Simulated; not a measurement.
A calculation on wurtzite AlN returned lattice constant a 3.114 Å, lattice parameter c 4.983 Å, cohesive energy 6.09 eV/atom, elastic constant C11 379 GPa, elastic constant C44 111 GPa, Voigt–Reuss–Hill shear modulus 119 GPa.

For reference: lattice constant a 3.111 Å (measured, low temperature, extrapolated to low temperature; as tabulated in arXiv:1206.3780); lattice parameter c 4.979 Å (measured, low temperature, extrapolated to low temperature; as tabulated in arXiv:1206.3780); cohesive energy 5.85 ± 0.03 eV/atom (worked out here from tabulated enthalpies at 298 K, copied from a table, unchecked, brought to a static lattice with a Debye model, atoms in their spin–orbit ground levels; inputs from the CRC Handbook); elastic constant C11 410 GPa (measured, temperature not stated, not corrected to a static lattice; as tabulated in Oses et al. (2018), arXiv:1811.08464); elastic constant C44 125 GPa (measured, temperature not stated, not corrected to a static lattice; as tabulated in Oses et al. (2018), arXiv:1811.08464); Voigt–Reuss–Hill shear modulus 133 GPa (measured, temperature not stated, not corrected to a static lattice, Hill average of measured single-crystal constants; as tabulated in Oses et al. (2018), arXiv:1811.08464).

### Question
Which level of theory produced these numbers?
(A) Hartree–Fock
(B) PBE
(C) r²SCAN
(D) PBEsol

### Answer
D, PBEsol

The others give: PBE 3.130 Å, 5.019 Å, 5.73 eV/atom, 373 GPa, 112 GPa, 121 GPa; r²SCAN 3.107 Å, 4.978 Å, 5.82 eV/atom, 409 GPa, 123 GPa, 133 GPa; Hartree–Fock 3.100 Å, 4.969 Å, 3.91 eV/atom, 465 GPa, 149 GPa, 160 GPa.

Unless a cell is named, each level is at its own relaxed cell (Hartree–Fock 10.34, PBE 10.65, PBEsol 10.46, r²SCAN 10.40 Å³/atom).

The program's density-functional and Hartree–Fock values are scalar-relativistic unless marked +SOC, with PAW data made under PBE.
